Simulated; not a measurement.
In DFT-LDA with PAW potentials, BAs in the zinc blende structure (F-43m) relaxes to a = 4.732 Å. B has 4 nearest neighbours from 2.05 Å (tetrahedral); As has 4 nearest neighbours from 2.05 Å (tetrahedral). Its formation energy from the elements is -0.042 eV/atom, with no fitted shifts.

It is gapped at this level: 1.11 eV (indirect). The valence maximum lies at Γ and the conduction minimum on the Γ–X line, 80 % of the way from Γ (6 equivalent valleys). The electron mass is 0.21, 0.21, 1.1 mₑ (principal values).

The bulk modulus is 147 GPa. The relaxed-ion elastic constants in GPa are C11 = 290, C12 = 75.8, C44 = 156. The elastic constants imply a Debye temperature near 691 K. Perturbation theory gives ε∞ = 9.66. Letting the ions move raises it to ε0 = 9.77. Born charges are B -0.54, As +0.54 e. The phonon dispersion is stable (no imaginary branch). Without the LO–TO term the highest mode at Γ lies at 20.98 THz.

Measured, for comparison: gap (eV) 1.82 [indirect, absorption edge; room temperature; sources disagree; as given in Joon Sang Kang, Man Li, Huan Wu et al., Applied Physics Letters (2019), arXiv:1911.11281] against 1.11 (no spin–orbit coupling); a (Å) 4.777 [room temperature; as given in M J Lucero, T M Henderson, G E Scuseria, Journal of Physics Condensed Matter (2012), arXiv:1111.4515] against 4.732; B₀ (GPa) 142 [temperature not stated; as given in PMC11618452 (zinc blende boron arsenide), quoting Tian et al.] against 147. The calculation is for a static lattice.

Symmetry was held in the LDA relaxation. The references are the lowest solids computed at this level, not always the standard phases. Spin–orbit coupling is left out wherever it is not named.

Potentials: the earlier of the program's two PAW sets. The files were generated under PBE; for other functionals the program regenerates the frozen cores, and for LDA and PBEsol the local potential too.
